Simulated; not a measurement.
Results of r²SCAN0 (PAW) for zinc-blende HgS (metastable phase).

Settings: plane-wave cutoff 520 eV, 8×8×8 k mesh, Fermi–Dirac smearing 0.01 eV, scalar-relativistic PAW data made under PBE.

Energies at three volumes about the minimum:

| V (Å³/atom) | E − E_lowest (meV/atom) |
|---|---|
| 24.902 | 3.32 |
| 25.489 | 0.00 |
| 26.179 | 3.08 |

Task: Fit a parabola by hand: where is the minimum, what lattice constant follows, and what is the bulk modulus?

Result: Slopes: (0.00 − 3.32)/(25.489 − 24.902) = -5.656 and (3.08 − 0.00)/(26.179 − 25.489) = 4.464 meV/Å³. Curvature E″ = 2 × (4.464 − (-5.656))/(26.179 − 24.902) = 15.850 meV/Å⁶. From the middle of the first interval, the slope vanishes at V0 = 25.1955 − (-5.656)/15.850 = 25.552 Å³/atom. B = V0 E″ = 25.552 × 15.850 meV/Å³ × 0.1602 GPa per meV/Å³ = 64.9 GPa. With 8 atoms in the cube, a = (8 × 25.552)^(1/3) = 5.891 Å. The full Birch–Murnaghan fit to all volumes gives V0 = 25.537 Å³/atom and B0 = 64.6 GPa.

Measured, for comparison: lattice constant a 5.841 Å (295 K, not corrected to a static lattice; as tabulated in Cardona et al. (2009), arXiv:0908.2634).
